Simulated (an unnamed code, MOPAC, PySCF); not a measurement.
Molecule: phosphine, PH₃ (charge 0, singlet). SMILES: P
Structure (B3LYP-D3(BJ)/def2-TZVP (unnamed code) minimum search):
```xyz
4

P      0.0029     0.0016     0.1282
H     -0.0038     1.1839    -0.6561
H      1.0120    -0.6137    -0.6568
H     -1.0521    -0.5944    -0.6098
```
Charge 0, spin multiplicity 1.

PM7 beside other levels, property by property. Set-up: non-relativistic; each state is the SCF solution reached for its charge and spin; PM7 with its own dispersion and hydrogen-bond terms; no spin-orbit coupling; open shells spin-unrestricted; 6-311+G** with 5d, 6d on Na to Ar in the unnamed code; valence correlation only; 6-31G* and kin with 6d, 5d where marked; no dispersion term unless named. CBS marks a two-point X^-3 extrapolation of the correlation energy; Hartree-Fock from the larger set. Ab initio and DFT rows: single points at B3LYP-D3(BJ) geometries (unnamed code), with unscaled harmonic terms from B3LYP/6-31G* at its own minima, enthalpies of formation by atomisation with measured atoms. Semi-empirical rows: MOPAC heats of formation at their own minima for 298 K, the proton's as measured; differences of heats of formation at the shared geometry for vertical values; dipoles at the shared geometry. Sets without +, aug- or the D of def2-TZVPD hold no diffuse functions, which anions need.

Measured values: Active Thermochemical Tables 1.112 (ions: stationary electron), as tabulated in the package chemicals; G2/97 table in ASE (Curtiss et al.); G2/97 table in ASE (Curtiss et al.); NIST CCCBDB, as tabulated in the package chemicals; they hold spin-orbit and core effects, anharmonicity. Coupled cluster (unnamed code) is a level with limits of its own, used here on species with T1 under 0.025 (0.045 for open shells) and stable references: (a) CCSD(T)/CBS(aug-cc-pV(T+d)Z,aug-cc-pV(Q+d)Z); (b) CCSD(T)/CBS(cc-pV(T+d)Z,cc-pV(Q+d)Z).

```tsv
property	PM7 (MOPAC)	B3LYP/STO-3G (unnamed code)	B3LYP/6-311+G** (unnamed code)	M06-2X/6-31G* (5d) (PySCF)	to compare with
H-P bond dissociation enthalpy at 298 K, to [PH2] (PH2) + H atom (kcal/mol)	93.0	108.0	80.2	80.1	83.9 measured
size of the dipole moment (D)	2.24	0.64	0.83	0.94	0.58 measured
deprotonation enthalpy (H-P bond) at 298 K, to [PH2-] + H+ (kcal/mol)	301.9	518.0	366.4	374.7	366.7 coupled cluster (a)
enthalpy of formation at 298 K (kcal/mol)	-3.4	-76.2	2.2	5.9	1.3 measured
proton affinity at P (heteroatom site), enthalpy at 298 K, to [PH4+] (kcal/mol)	201.7	233.0	187.2	184.0	187.5 coupled cluster (b)
```

As the rows show:
- H-P bond dissociation enthalpy at 298 K, to [PH2] (PH2) + H atom: PM7 lies 9.1 kcal/mol above the measured value.
- size of the dipole moment: PM7 lies 1.66 D above the measured value.
- deprotonation enthalpy (H-P bond) at 298 K, to [PH2-] + H+: PM7 lies 64.8 kcal/mol below coupled cluster.
- enthalpy of formation at 298 K: PM7 lies 4.7 kcal/mol below the measured value.
- proton affinity at P (heteroatom site), enthalpy at 298 K, to [PH4+]: PM7 lies 14.2 kcal/mol above coupled cluster.

The properties are those with a value to compare with, at most eight drawn at random. No case is left out for the size of its miss. Left out are saddle points of the reference geometry, anions that the best level run finds unbound, excited spin states, species near biochemistry, cases with under five habitual levels, runs that failed or whose electronic state is in doubt, and table entries that another table contradicts.
